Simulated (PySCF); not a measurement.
# SiO (SMILES O=[Si]): M06-2X/STO-3G

Aim: the vertical ionisation energy of SiO at M06-2X/STO-3G, from 2 runs. The job is set up through a Python script.

The results are computed with PySCF 2.14.0.

32 further runs of the same task are left out: 14 that didn't finish, 18 set aside as unsound or not needed.

**What is known from experiment.**

The adiabatic ionisation energy of gaseous SiO is estimated as $11.59 \pm 0.01$ eV from 1+1 REMPI of a laser-ablated plume in a Paul trap, allowing for a lowering of the threshold by the trap field of at most about 17 meV [1]. An earlier photoelectron value, quoted in the same work, is $11.61 \pm 0.01$ eV [1]. The two agree within their uncertainties, though the photoelectron value is reported to disagree with an earlier fit to a Rydberg series [1].

The $A\,^1\Pi \leftarrow X\,^1\Sigma^+$ absorption of SiO in solid neon is a vibrational progression that starts at about 235 nm at 6 K [2] and extends to shorter wavelengths. A very weak progression from laser-vaporised $\mathrm{Mg_2SiO_4}$, also in neon, originates at 234 nm at 6.3 K [3]. In the gas, REMPI places the (5,0) band at 213.977 nm and the (6,0) band at 210.47 nm [1]. These are origins and single vibronic bands, not vertical excitation energies.

The Si–O stretching fundamental in solid neon lies at 1228 $\mathrm{cm^{-1}}$ at 6.3 K [3]; a second study, at 6.5 K, finds 1228.5 $\mathrm{cm^{-1}}$ in one experiment and 1228.0 $\mathrm{cm^{-1}}$ in the others [4]. Anharmonicity puts the harmonic wavenumber of the free molecule roughly 12 $\mathrm{cm^{-1}}$ above its fundamental.

Sources

[1] "IP determination and 1+1 REMPI spectrum of SiO at 210-220 nm with implications for SiO$^{+}$ ion trap loading" (2017, arXiv:1710.08905)
[2] "Formation of silicon oxide grains at low temperature" (2013, arXiv:1312.5517)
[3] "Cold condensation of dust in the ISM" (2015, arXiv:1502.00388)
[4] "Separate silicate and carbonaceous solids formed from mixed atomic and molecular species diffusing in neon ice" (2020, arXiv:2002.10728)

This is context; the session makes no direct comparison.

### 1 The structure to begin with

SiO has 2 atoms, charge 0, and is taken as a singlet. As SMILES, `O=[Si]`. Geometry: relaxed at PBE0-D4/def2-TZVP.

Bond lengths: O1–Si2 1.509 Å.

### 2 A single-point energy at M06-2X/STO-3G

Contents of run.py:

```python
# O=[Si]
from pyscf import gto, dft

mol = gto.Mole()
mol.atom = '''
O     -1.210748     0.437472    -0.612271
Si     1.210748    -0.437472     0.612271
'''
mol.spin = 0
mol.charge = 0
mol.basis = 'sto-3g'
mol.max_memory = 1860
mol.unit = 'bohr'
mol.verbose = 4
mol.build()

myscf = dft.RKS(mol)
myscf.xc = 'm06-2x'
myscf.grids.level = 5
myscf.conv_tol = 1e-10
myscf.kernel()
if not myscf.converged:
    myscf = myscf.newton().run(myscf.mo_coeff, myscf.mo_occ)

e_final = myscf.e_tot
print('E(%s) = %.9f' % ('M06-2X', e_final))
```

Command:

```bash
$ OMP_NUM_THREADS=1 python run.py
```

Log:

```text
PySCF version 2.14.0

[INPUT] num. atoms = 2
[INPUT] num. electrons = 22
[INPUT] charge = 0
[INPUT] spin (= nelec alpha-beta = 2S) = 0
[INPUT] symmetry False subgroup None
[INPUT] Mole.unit = bohr
[INPUT] Symbol           X                Y                Z      unit          X                Y                Z       unit  Magmom
[INPUT]  1 O     -0.640700249767   0.231500212816  -0.323999860107 AA   -1.210748000000   0.437472000000  -0.612271000000 Bohr   0.0
[INPUT]  2 Si     0.640700249767  -0.231500212816   0.323999860107 AA    1.210748000000  -0.437472000000   0.612271000000 Bohr   0.0

nuclear repulsion = 39.2833210508987
number of shells = 8
number of NR pGTOs = 42
number of NR cGTOs = 14
basis = sto-3g
ecp = {}

******** <class 'pyscf.dft.rks.RKS'> ********
method = RKS
initial guess = minao
damping factor = 0
level_shift factor = 0
DIIS = <class 'pyscf.scf.diis.CDIIS'>
diis_start_cycle = 1
diis_space = 8
diis_damp = 0
SCF conv_tol = 1e-10
SCF conv_tol_grad = None
SCF max_cycles = 50
direct_scf = True
direct_scf_tol = 1e-13
XC library pyscf.dft.libxc version 7.0.0
    S. Lehtola, C. Steigemann, M. J.T. Oliveira, and M. A.L. Marques.,  SoftwareX 7, 1–5 (2018)
XC functionals = m06-2x
    Y. Zhao and D. G. Truhlar.,  Theor. Chem. Acc. 120, 215 (2008)
    Y. Zhao and D. G. Truhlar.,  Theor. Chem. Acc. 120, 215 (2008)
radial grids:
    Treutler-Ahlrichs [JCP 102, 346 (1995); DOI:10.1063/1.469408] (M4) radial grids

becke partition: Becke, JCP 88, 2547 (1988); DOI:10.1063/1.454033
pruning grids: <function nwchem_prune>
grids dens level: 5
symmetrized grids: False
atomic radii adjust function: <function treutler_atomic_radii_adjust>
small_rho_cutoff = 0
Set gradient conv threshold to 1e-05
Initial guess from minao.
tot grids = 86536
init E= -360.07638882025
  HOMO = -0.29141031700255  LUMO = 0.0323667695477127  gap/eV = 8.81042
cycle= 1 E= -360.010990537963  delta_E= 0.0654  |g|= 0.75  |ddm|= 2.01
  HOMO = 0.0362883072831006  LUMO = 0.312401235508028  gap/eV = 7.51342
cycle= 2 E= -358.158347847183  delta_E= 1.85  |g|= 2.51  |ddm|= 3.53
  HOMO = -0.190397025048188  LUMO = 0.16815096910735  gap/eV = 9.75659
cycle= 3 E= -360.282665643087  delta_E= -2.12  |g|= 0.141  |ddm|= 2.48
  HOMO = -0.208340184001691  LUMO = 0.179251382267956  gap/eV = 10.54690
cycle= 4 E= -360.287464496156  delta_E= -0.0048  |g|= 0.0545  |ddm|= 0.0909
  HOMO = -0.210024480060087  LUMO = 0.177970701744801  gap/eV = 10.55789
cycle= 5 E= -360.288235112241  delta_E= -0.000771  |g|= 0.0189  |ddm|= 0.0382
  HOMO = -0.211276441052889  LUMO = 0.177738188437114  gap/eV = 10.58563
cycle= 6 E= -360.288340174472  delta_E= -0.000105  |g|= 0.00218  |ddm|= 0.0226
  HOMO = -0.211184624093898  LUMO = 0.177807337148544  gap/eV = 10.58501
cycle= 7 E= -360.288341563879  delta_E= -1.39e-06  |g|= 0.000299  |ddm|= 0.00211
  HOMO = -0.211164972943759  LUMO = 0.177807215636537  gap/eV = 10.58447
cycle= 8 E= -360.288341589912  delta_E= -2.6e-08  |g|= 3.9e-05  |ddm|= 0.000292
  HOMO = -0.211162315733891  LUMO = 0.17780781308735  gap/eV = 10.58442
cycle= 9 E= -360.288341590357  delta_E= -4.45e-10  |g|= 4.55e-06  |ddm|= 4.8e-05
  HOMO = -0.211162584492293  LUMO = 0.177807737920978  gap/eV = 10.58442
cycle= 10 E= -360.288341590364  delta_E= -6.42e-12  |g|= 5.93e-08  |ddm|= 4.96e-06
  HOMO = -0.211162593806427  LUMO = 0.177807733791918  gap/eV = 10.58442
Extra cycle  E= -360.288341590364  delta_E=    0  |g|= 1.31e-07  |ddm|= 2.03e-07
converged SCF energy = -360.288341590364
E(M06-2X) = -360.288341590
```

It took 1.8 s on 1 thread of Arm Neoverse V1, shared host; peak memory 0.16 GiB.

### 3 The doublet cation, same level

Contents of run.py:

```python
from pyscf import gto, dft

system = gto.M(
    atom='O -0.640700 0.231500 -0.324000; Si 0.640700 -0.231500 0.324000',
    verbose=3,
    spin=1,
    basis='sto-3g',
    charge=1,
    max_memory=1860,
)

ks = dft.UKS(system, xc='m06-2x')
ks.grids.level = 5
ks.conv_tol = 1e-10
ks.kernel()
if not ks.converged:
    ks = ks.newton().run(ks.mo_coeff, ks.mo_occ)

etot = ks.e_tot
print('Final energy', etot)
```

Command:

```bash
$ OMP_NUM_THREADS=1 python run.py
```

Log:

```text
WARN: HOMO -0.291410307736603 >= LUMO -0.291410307736599

converged SCF energy = -359.985739345044  <S^2> = 0.75912769  2S+1 = 2.009107
Final energy -359.98573934504395
```

Wall time 3.3 s (1 thread of Arm Neoverse V1, shared host); peak memory 0.18 GiB.

### 4 What came out

Level: M06-2X/STO-3G.

| quantity | value |
| --- | --- |
| singlet SiO: total energy | -360.28834 Eh |
| singlet SiO: dipole moment | 1.41 D |
| singlet SiO: HOMO energy | -5.75 eV |
| singlet SiO: LUMO energy | 4.84 eV |
| singlet SiO: HOMO–LUMO gap | 10.58 eV |
| doublet cation: total energy | -359.98574 Eh |
| doublet cation: HOMO energy (highest over α and β) | -17.21 eV |
| doublet cation: LUMO energy (lowest over α and β) | -10.73 eV |
| doublet cation: ⟨S²⟩ | 0.759 |
| vertical ionisation energy (to the doublet cation) | 8.234 eV |

The vertical ionisation energy comes to 8.23 eV (190 kcal/mol). −ε(HOMO) before ionisation, 5.75 eV, is 2.49 eV below this ionisation energy. In a minimal basis such a difference can be off by several eV, whatever the method.
